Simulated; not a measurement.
La$_{2}$O$_{3}$: computed property card

La$_{2}$O$_{3}$:
Space group P-3m1 (No. 164); a = b = 3.9192 Å, c = 6.1386 Å, α = β = 90.00°, γ = 120.00°

```tsv
atom	site	symmetry	x	y	z
La	2d	3m.	0.3333	0.6667	0.2474
O	2d	3m.	0.6667	0.3333	0.3546
O	1a	-3m.	0.0000	0.0000	0.0000
```

Space group P-3m1 (No. 164), La2O3 or Ni2Al3 type; conventional cell a = b = 3.919 Å, c = 6.139 Å, α = β = 90.00°, γ = 120.00°.

Method: HSE06 (plane waves, PAW). Structure relaxed to zero pressure with the same functional. Other levels are named where they apply.

### Cell and energy

```
Property             Result
---------------  ----------
Volume per atom    16.33 Å³
Density          6.63 g/cm³
```

### Electronic structure

```
Property                                                                                           Value
----------------------------------------  --------------------------------------------------------------
Band gap                                                                              5.28 eV (indirect)
Valence-band maximum                                             on the H–A line, 25 % of the way from H
Conduction-band minimum                                                      at K (2 equivalent valleys)
Smallest direct gap on the standard path                                                         5.41 eV
Gap with spin–orbit coupling              5.27 eV (at the special points and the edges found without it)
```

### Mechanics

```
Property                              Value
----------------------------------  -------
Bulk modulus (Birch–Murnaghan fit)  117 GPa
Pressure derivative B′                  3.6
```

### Charges

```
Item                                                    Result
--------------------------------  ----------------------------
Bader charges                     La +2.14, O -1.47 to -1.40 e
```

Measured values beside these (the calculation is for a static lattice, so differences also hold thermal and zero-point effects unless the basis says static lattice):

| quantity | measured | HSE06 | basis and source |
|---|---|---|---|
| gap (eV) | 5.50 | 5.28 (5.27 with spin–orbit coupling) | optical gap; temperature not stated; phase assumed; as given in arXiv:1208.0503 |
| a (Å) | 3.934 | 3.919 | room temperature; 300 K; as given in Juan A. Santana, Jaron T. Krogel, Paul R. C. Kent et al., The Journal of Chemical Physics (2016), arXiv:1608.06321 |
| c (Å) | 6.130 | 6.139 | temperature not stated; as given in arXiv:1107.4261 |
| B₀ (GPa) | 113 | 117 | room temperature; 300 K; as given in Juan A. Santana, Jaron T. Krogel, Paul R. C. Kent et al., The Journal of Chemical Physics (2016), arXiv:1608.06321 |

The cell was relaxed with HSE06 under the symmetry of its start. The hybrid was solved on a coarse mesh, the path and, where they were found, the r²SCAN edge points; its band edges are the extreme levels among these. Scalar-relativistic: spin–orbit coupling is off unless named, which matters more the heavier the elements.

Potentials: the earlier of the program's two PAW sets. The files were generated under PBE; for other functionals the program regenerates the frozen cores, and for LDA and PBEsol the local potential too.
